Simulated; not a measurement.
# Computed properties of InSb

InSb:
```
CELL_PARAMETERS angstrom
      0.00000     3.27803     3.27803
      3.27803     0.00000     3.27803
      3.27803     3.27803     0.00000
ATOMIC_POSITIONS crystal
  Sb 0.75000 0.75000 0.75000
  In 0.00000 0.00000 0.00000
```

Space group F-43m (No. 216), zinc blende; conventional cell a = 6.556 Å, b = 6.556 Å, c = 6.556 Å, α = 90.00°, β = 90.00°, γ = 90.00°.

Method: r²SCAN (plane waves, PAW). Structure relaxed to zero pressure with the same functional. Other levels are named where they apply.

Cell and energy:

Volume per atom: 35.22 Å³
Density: 5.58 g/cm³
Formation energy from the elements (no fitted shifts): -0.25 eV/atom

Electronic structure:

* **Electronic character**: no gap, with almost no states at the Fermi level (zero-gap or semimetallic)
* **Density of states at the Fermi level**: 0.00 states/eV per atom (mean over ±0.08 eV)
* **HSE06 gap on the r²SCAN cell**: 0.26 eV (without spin–orbit coupling, which would narrow it, so the match with the measured gap is partly fortuitous)
* **Gap with spin–orbit coupling**: none (metallic)

Mechanics:

Bulk modulus (Birch–Murnaghan fit): 43.5 GPa
Pressure derivative B′: 4.8
Elastic constants (relaxed ions, GPa): C11 = 63.7, C12 = 33.5, C44 = 29.6
Mechanical stability: stable (all eigenvalues of C positive)
Hill bulk and shear moduli: 43.6 and 22.6 GPa
Young's modulus: 57.8 GPa
Poisson's ratio: 0.28
Debye temperature from the elastic constants: 204 K

Phonons:

Highest zone-centre frequency: 174 cm^-1
Zone-centre stability: no imaginary mode at Γ

Charges:

* **Bader charges**: Sb -0.53, In +0.53 e

Measured values beside these (the calculation is for a static lattice, so differences also hold thermal and zero-point effects unless the basis says static lattice):

| quantity | measured | r²SCAN | basis and source |
|---|---|---|---|
| gap (eV) | 0.26 | 0.00 (0.00 with spin–orbit coupling) | E0, Γ; static lattice; as given in arXiv:2302.06325 |
| a (Å) | 6.468 | 6.556 | static lattice; 0 K; static lattice: zero-point anharmonic expansion removed; as given in Daniel Mejia-Rodriguez, S. B. Trickey, Physical review. B. (2018), arXiv:1807.09216 |
| B₀ (GPa) | 46.1 | 43.5 | static lattice; 0 K; 0 K value with the zero-point phonon effect removed; as given in Daniel Mejia-Rodriguez, S. B. Trickey, Physical review. B. (2018), arXiv:1807.09216 |
| G_Hill (GPa) | 22.1 | 22.6 | temperature not stated; as given in Cormac Toher, Corey Oses, Jose J. Plata et al., Physical Review Materials (2017), arXiv:1611.05714 |
| C11 (GPa) | 69.2 | 63.7 | 0 K or low temperature; as given in J. Buckeridge, T. D. Veal, C. R. A. Catlow et al., Physical review. B. (2019), arXiv:1907.13063 |
| C12 (GPa) | 37.9 | 33.5 | 0 K or low temperature; as given in J. Buckeridge, T. D. Veal, C. R. A. Catlow et al., Physical review. B. (2019), arXiv:1907.13063 |
| C44 (GPa) | 31.3 | 29.6 | 0 K or low temperature; as given in J. Buckeridge, T. D. Veal, C. R. A. Catlow et al., Physical review. B. (2019), arXiv:1907.13063 |
| ω_TO (cm⁻¹) | 180 | 174 | room temperature; as given in arXiv:1704.04770 |
| ΔH_f (eV/atom) | -0.16 | -0.25 | room temperature; 298 K; as given in Yubo Zhang, Daniil A. Kitchaev, Julia Yang et al., npj Computational Materials (2018), doi:10.1038/s41524-018-0065-z |

The r²SCAN relaxation kept the symmetry of its start. As this level gives no gap, shear constants depend on the k-mesh and smearing (Fermi–Dirac, 0.1 eV here). As this level gives no gap, phonon frequencies hold no LO–TO term and depend on the k-mesh and smearing (Fermi–Dirac, 0.1 eV here). The references are the lowest solids computed at this level, not always the standard phases. Spin–orbit coupling is left out wherever it is not named.

Potentials: the later of the program's two PAW sets.
